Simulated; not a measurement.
For zinc-blende CuCl, PBEsol (plane waves, PAW) gives:

```
Quantity                                 Value
------------------------------  --------------
equilibrium lattice constant a         5.290 Å
bulk modulus B0                       62.8 GPa
cohesive energy                   3.25 eV/atom
band gap at the measured cell          0.42 eV
formation enthalpy              -0.416 eV/atom
```

Q: What does HSE06 (PAW) give for the same quantities?

A: 
- lattice constant a: 5.448 Å (grows by 3.0 %)
- bulk modulus: 46.0 GPa (drops by 27 %)
- cohesive energy: 2.85 eV/atom (drops by 0.40 eV/atom)
- band gap at the measured cell: 2.37 eV (goes up by 1.95 eV)
- formation enthalpy: -0.656 eV/atom (moves by -0.240 eV/atom)

For comparison: lattice constant a 5.409 Å (measured, low temperature, extrapolated to low temperature; as tabulated in arXiv:1206.3780); bulk modulus 38.1 GPa (measured, temperature not stated, no zero-point or thermal correction; as tabulated in Gopakumar et al. (2017), arXiv:1612.07068); cohesive energy 3.1 ± 0.03 eV/atom (worked out here from tabulated enthalpies at 298 K, copied from a table, unchecked, brought to a static lattice with a Debye model, atoms in their spin–orbit ground levels; inputs from the CRC Handbook); band gap 3.39 eV (measured, 2 K, zero-point motion not removed; as tabulated in arXiv:1206.3780); formation enthalpy -0.711 eV/atom (measured, 298 K, copied from a table, unchecked, no zero-point or thermal correction; as tabulated in the CRC Handbook).

Changes are worked out from the printed values.

Unless a cell is named, each level is at its own relaxed cell (PBEsol 18.50, HSE06 20.22 Å³/atom).

Density-functional gaps are differences of (generalised) Kohn–Sham levels.

Caveats: the formation enthalpy is taken against fcc Cu, a metal, where exact exchange is sensitive to the k mesh (HSE06). The program's density-functional and Hartree–Fock values are scalar-relativistic unless marked +SOC, with PAW data made under PBE.
